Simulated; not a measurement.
1T (CdI2-type) ZrS₂

Level of theory: rVV10 (plane waves, PAW).

Settings: plane-wave cutoff 500 eV, 12×12×6 k mesh (along the axes of the cell as run), gaussian smearing 0.02 eV, scalar-relativistic PAW data made under PBE.

Cell (relaxed at this level):

```cif
data_S2Zr
_chemical_formula_sum 'Zr1 S2'
_space_group_name_H-M_alt 'P 1'
_space_group_IT_number 1
_cell_length_a 3.70206
_cell_length_b 3.70206
_cell_length_c 5.83032
_cell_angle_alpha 90.000
_cell_angle_beta 90.000
_cell_angle_gamma 120.000
loop_
_space_group_symop_operation_xyz
  'x, y, z'
loop_
_atom_site_label
_atom_site_type_symbol
_atom_site_fract_x
_atom_site_fract_y
_atom_site_fract_z
_atom_site_occupancy
Zr1 Zr 0.00000 0.00000 0.00000 1
S1 S 0.33333 0.66667 0.25034 1
S2 S 0.66667 0.33333 0.74966 1
```

```yaml
band_gap: 0.81 eV (on the SCF k mesh)
```

Measured, for comparison: band gap 1.7 eV (temperature not stated, not corrected to a static lattice, fundamental, indirect, our sources range from 1.68 to 1.78; as tabulated in Rybak et al. (2022), arXiv:2210.12074).

Spin–orbit coupling is not included.

The computed numbers hold no vibrational or temperature effects.

The result took about 60 core-seconds (a rough figure).

The program is a code for electronic structure.
